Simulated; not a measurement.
# H₃S+ (triplet): correlated methods under varied settings at distance S1–H3 = 2.785 Å

Aim: run H₃S+ (triplet) at one geometry under a spread of methods and options, and see what each costs and gives.

Computed with an electronic-structure code, Gaussian basis. Level: the settings change from run to run.

14 further runs of the same task are left out: 7 that didn't finish, 7 set aside as unsound or not needed.

## 1. The system

The geometry derives from a PBE0/def2-TZVP stationary point (not a proven minimum). One bond is set to the value named and the two fragments are kept rigid.

4 atoms, charge 1, spin multiplicity 3.

Atoms are counted from 1 here; the program's logs count them from 0.

Bond lengths: S1–H2 1.357 Å, S1–H4 1.520 Å. Angles: H2–S1–H4 89.9°.

Geometry (Å):

```xyz
4
H3S
S     0.0000   -0.0391   -0.0363
H     0.0000    1.3183   -0.0363
H     0.0000   -0.0356    2.7487
H     0.0000   -0.0372   -1.5565
```

## 2. FCI/6-31G

The input, in.yaml:

```yaml
crystal:
  periodic: [false, false, false]
  atoms:
    - {symbol: S, position_ang: [0.000000, -0.039150, -0.036334]}
    - {symbol: H, position_ang: [0.000000, 1.318330, -0.036334]}
    - {symbol: H, position_ang: [0.000000, -0.035648, 2.748664]}
    - {symbol: H, position_ang: [0.000000, -0.037239, -1.556461]}
basis:
  gaussian: {orbitals: 6-31G}
total_charge: 1
magnetization: {spin_polarized: false, initial_magnetization: 2}
correlation: {method: fci, electrons: valence}
accuracy: high
```

Command:

```bash
> dft run in.yaml --threads 1 --pin off --events-out ev --progress --plain --max-ram 2393MiB
```

Output:

```text
Functional definition: HF
  name "HF"
  cite "Fock, Z. Phys. 61, 126 (1930) doi:10.1007/BF01340294"
  parent pbe
  exchange = exact_x
  correlation = 0
396 factors; integrals over basis functions are off by at most 3.0e-9 eV
mean field evaluation 1: about -10850.0334 eV, gradient 1.1e1 eV
mean field evaluation 2: about -10850.0353 eV, gradient 1.1e1 eV
mean field evaluation 4: about -10850.8731 eV, gradient 7.7e-1 eV
mean field evaluation 8: about -10850.8806 eV, gradient 1.7e-3 eV
mean field -10850.88062395 eV, -398.7625079391 hartree, gradient 5.0e-8 eV, S^2 2.000000; 0 other end points of the search recorded, 0 dependent functions left out
mean field evaluation 16: about -10850.8403 eV, gradient 2.3e0 eV
5 core orbitals not correlated: weight in the atoms' cores, before any rotation towards them, 1.000 or more for the frozen orbitals, at most 0.000 for the correlated occupied ones
reference -10850.88062395 eV, -398.7625079391 hartree; 5, 3 occupied and 9, 11 virtual orbitals, 396 factors
state -10852.77262544 eV, -398.8320377114 hartree
Total energy: -10852.77262544 eV, -398.8320377114 hartree
```

It took 2 s on 1 thread of Arm Neoverse V1, shared host.

From the report: 493,680 determinants, symmetry A''.

## 3. CISD/6-31G

Edit in.yaml of step 2 so:

```diff
@@ -11,3 +11,3 @@
 magnetization: {spin_polarized: false, initial_magnetization: 2}
-correlation: {method: fci, electrons: valence}
-accuracy: high
+correlation: {active_space: {ras: {orbitals: [3, 2, 9], electrons: 8, max_holes: 2, max_particles: 2}, fixed_orbitals: true}}
+scf: {lower_state_search: off}
```

Same command.

Output:

```text
Functional definition: HF
  name "HF"
  cite "Fock, Z. Phys. 61, 126 (1930) doi:10.1007/BF01340294"
  parent pbe
  exchange = exact_x
  correlation = 0
these checks for a lower state are left out or cut short: stability, starts, cluster_reference, orbital_swaps, neighbouring_geometries, increment
236 factors; integrals over basis functions are off by at most 3.3e-4 eV
mean field evaluation 1: about -10850.0327 eV, gradient 1.1e1 eV
mean field evaluation 2: about -10850.0349 eV, gradient 1.1e1 eV
mean field evaluation 4: about -10850.8729 eV, gradient 7.7e-1 eV
mean field evaluation 8: about -10850.8805 eV, gradient 1.6e-3 eV
mean field -10850.88052008 eV, -398.7625041218 hartree, gradient 2.9e-6 eV, S^2 2.000000; 0 other end points of the search recorded, 0 dependent functions left out
reference -10850.88052008 eV, -398.7625041218 hartree; 10, 8 occupied and 9, 11 virtual orbitals, 236 factors
state -10852.70579679 eV, -398.8295818039 hartree
Total energy: -10852.70579679 eV, -398.8295818039 hartree
Checks for a lower state left out: stability, starts, cluster_reference, orbital_swaps, neighbouring_geometries, increment
```

Wall time 0.36 s (1 thread of Arm Neoverse V1, shared host).

From the report: 3,900 determinants.

## 4. HF/def2-TZVP

The input, in.yaml:

```yaml
crystal:
  periodic: [false, false, false]
  atoms:
    - {symbol: S, position_ang: [0.000000, -0.039150, -0.036334]}
    - {symbol: H, position_ang: [0.000000, 1.318330, -0.036334]}
    - {symbol: H, position_ang: [0.000000, -0.035648, 2.748664]}
    - {symbol: H, position_ang: [0.000000, -0.037239, -1.556461]}
basis:
  gaussian: {orbitals: def2-TZVP}
total_charge: 1
magnetization: {spin_polarized: true, initial_magnetization: 2}
hamiltonian: {xc: hf}
output: {forces: true, orbitals: {seedname: orbitals}}
```

The command is unchanged.

Output, cut to the lines that bear on the results:

```text
Functional definition: HF
  name "HF"
  cite "Fock, Z. Phys. 61, 126 (1930) doi:10.1007/BF01340294"
  parent pbe
[...]
454 factors; their error is unknown
[...]
mean field -10853.40295883 eV, -398.8552020363 hartree, gradient 7.9e-6 eV, S^2 2.016758; 0 other end points of the search recorded, 0 dependent functions left out
[...]
reference -10853.40295883 eV, -398.8552020363 hartree; 10, 8 occupied and 45, 47 virtual orbitals, 454 factors
Total energy: -10853.40295883 eV, -398.8552020363 hartree
Atom 0 at     0.000000    -0.039150    -0.036334 Å, force    -0.000000     0.606467    -3.556189 eV/Å
Atom 1 at     0.000000     1.318330    -0.036334 Å, force     0.000000    -0.367917     0.300601 eV/Å
Atom 2 at     0.000000    -0.035648     2.748664 Å, force     0.000000     0.012050     0.138271 eV/Å
Atom 3 at     0.000000    -0.037239    -1.556461 Å, force     0.000000    -0.250600     3.117317 eV/Å
Dipole moment:    -0.000000     0.218971    -0.360061 e Å
```

It took 0.3 s on 1 thread of Arm Neoverse V1, shared host.

From the report: ⟨S²⟩ of the determinant 2.017 (pure triplet: 2.00).

## 5. CCSDT(Q)/B on ROHF/6-31G*

The input, in.yaml:

```yaml
crystal:
  periodic: [false, false, false]
  atoms:
    - {symbol: S, position_ang: [0.000000, -0.039150, -0.036334]}
    - {symbol: H, position_ang: [0.000000, 1.318330, -0.036334]}
    - {symbol: H, position_ang: [0.000000, -0.035648, 2.748664]}
    - {symbol: H, position_ang: [0.000000, -0.037239, -1.556461]}
basis:
  gaussian: {orbitals: "6-31G*"}
total_charge: 1
magnetization: {spin_polarized: false, initial_magnetization: 2}
correlation: {method: ccsdt_q_b, electrons: outside_noble_gas, diis_vectors: 1}
scf: {lower_state_search: off}
output: {forces: true}
```

The command is unchanged.

Output, cut to the lines that bear on the results:

```text
Functional definition: HF
  name "HF"
  cite "Fock, Z. Phys. 61, 126 (1930) doi:10.1007/BF01340294"
  parent pbe
[...]
438 factors; integrals over basis functions are off by at most 1.0e-7 eV
[...]
mean field -10852.01957557 eV, -398.8043636391 hartree, gradient 1.2e-6 eV, S^2 2.000000; 0 other end points of the search recorded, 0 dependent functions left out
5 core orbitals not correlated: weight in the atoms' cores, before any rotation towards them, 1.000 or more for the frozen orbitals, at most 0.000 for the correlated occupied ones
reference -10852.01957557 eV, -398.8043636391 hartree; 5, 3 occupied and 15, 17 virtual orbitals, 438 factors
second order -2.85248311 eV of doubles, -0.08239353 eV of singles
cycle   1  -3.42828119 eV  change   -4.9e-1 eV  update   5.5e-2
[...]
cycle  20  -3.71996230 eV  change   -2.4e-7 eV  update   9.4e-7
perturbative correction -0.00273004 eV, -0.0001003271 hartree
[...]
Total energy: -10855.74226791 eV, -398.9411700594 hartree
Atom 0 at     0.000000    -0.039150    -0.036334 Å, force     0.000000     0.066381    -2.872510 eV/Å
Atom 1 at     0.000000     1.318330    -0.036334 Å, force    -0.000000     0.113150     0.220916 eV/Å
Atom 2 at     0.000000    -0.035648     2.748664 Å, force     0.000000     0.007497     0.142272 eV/Å
Atom 3 at     0.000000    -0.037239    -1.556461 Å, force    -0.000000    -0.187027     2.509322 eV/Å
Dipole moment:    -0.000000     0.240765    -0.366122 e Å
Checks for a lower state left out: starts, cluster_reference, orbital_swaps, neighbouring_geometries, increment
```

Run time: 12 s. Hardware: 1 thread of Arm Neoverse V1, shared host.

From the report: correlation -3.7227 eV; T1 0.016; largest double amplitude 0.07.

## 6. CCSDTQ on ROHF/STO-3G

Edit in.yaml of step 5 so:

```diff
@@ -8,7 +8,5 @@
 basis:
-  gaussian: {orbitals: "6-31G*"}
+  gaussian: {orbitals: STO-3G}
 total_charge: 1
 magnetization: {spin_polarized: false, initial_magnetization: 2}
-correlation: {method: ccsdt_q_b, electrons: outside_noble_gas, diis_vectors: 1}
-scf: {lower_state_search: off}
-output: {forces: true}
+correlation: {method: ccsdtq, electrons: all}
```

The command is unchanged.

Output, cut to the lines that bear on the results:

```text
Functional definition: HF
  name "HF"
  cite "Fock, Z. Phys. 61, 126 (1930) doi:10.1007/BF01340294"
  parent pbe
[...]
176 factors; integrals over basis functions are off by at most 3.8e-8 eV
[...]
mean field -10735.24940625 eV, -394.5131390663 hartree, gradient 4.2e-6 eV, S^2 2.000000; 1 other end points of the search recorded, 0 dependent functions left out
determinant -10735.24940625 eV, -394.5131390663 hartree, with singles and doubles -10736.67838526 eV, -394.5656530761 hartree
determinant -10731.82006207 eV, -394.3871129923 hartree, with singles and doubles -10733.05510629 eV, -394.4325000301 hartree
reference -10735.24940625 eV, -394.5131390663 hartree; 10, 8 occupied and 2, 4 virtual orbitals, 176 factors
second order -0.89944635 eV of doubles, -0.01875664 eV of singles
cycle   1  -1.21867786 eV  change   -3.0e-1 eV  update   5.2e-2
[...]
cycle  13  -1.43132783 eV  change   -9.2e-7 eV  update   1.8e-6
Total energy: -10736.68073408 eV, -394.5657393939 hartree
```

Wall time 37 s (1 thread of Arm Neoverse V1, shared host); peak memory 0.29 GiB.

From the report: correlation -1.4313 eV; T1 0.009; largest double amplitude 0.09.

## 7. The runs in one table

Where basis and cores are those of an earlier FCI/6-31G run (-10852.7726 eV), and the state is the same kind, the miss against it is given.

```csv
level,correlated,functions,energy (eV),from FCI (meV),time
FCI/6-31G,valence,19,-10852.7726,0.0,2 s
CISD/6-31G,outside noble gas,19,-10852.7058,66.8,0.36 s
HF/def2-TZVP,,55,-10853.4030,,0.3 s
CCSDT(Q)/B on ROHF/6-31G*,outside noble gas,25,-10855.7423,,12 s
CCSDTQ on ROHF/STO-3G,all,12,-10736.6807,,37 s
```

## 8. Results

| quantity | value |
| --- | --- |
| runs | 5 |
| quickest | HF/def2-TZVP, 0.3 s |
| slowest | CCSDTQ on ROHF/STO-3G, 37 s |

Total energies in different bases, with other cores or another treatment of relativity can't be set against each other. CCSDTQ on ROHF/STO-3G took 122 times as long as HF/def2-TZVP; the jobs differ in more than the method. Among the correlated runs with a miss given, it spans -0 to +67 meV.
